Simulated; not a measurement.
Cu₃Au (Cu3Au type, space group No. 221), PBEsol (plane waves, PAW), all energies at zero smearing, with the estimated change up to a 700 eV cutoff added, with one set of potentials and settings (totals compare only within such a set). Cell of 4 atoms (1 Au, 3 Cu): -32773.604 eV.

| element | reference phase | E (eV/atom) |
|---|---|---|
| Au | Fm-3m, 1 atoms in the cell | -13007.0999 |
| Cu | Fm-3m, 1 atoms in the cell | -6588.7768 |

Formation energy per atom, worked out: (-32773.604 − 1×(-13007.0999) − 3×(-6588.7768))/4 = -0.044 eV/atom (-4 kJ per mol of atoms), at 0 K, without zero-point energy or fitted corrections.

Measured, for comparison: ΔH_f (eV/atom) -0.07 [room temperature; 320 K; as given in Niraj K. Nepal, Santosh Adhikari, Jefferson E. Bates et al., Physical review. B. (2019), arXiv:1905.09348] against -0.04. The calculation is for a static lattice.

Space group Pm-3m (Cu3Au type). Symmetry was held in the PBEsol relaxation. No spin polarisation was allowed. The references are the lowest solids computed at this level, not always the standard phases. Scalar-relativistic: spin–orbit coupling is off unless named, which matters more the heavier the elements.

Potentials: the later of the program's two PAW sets.
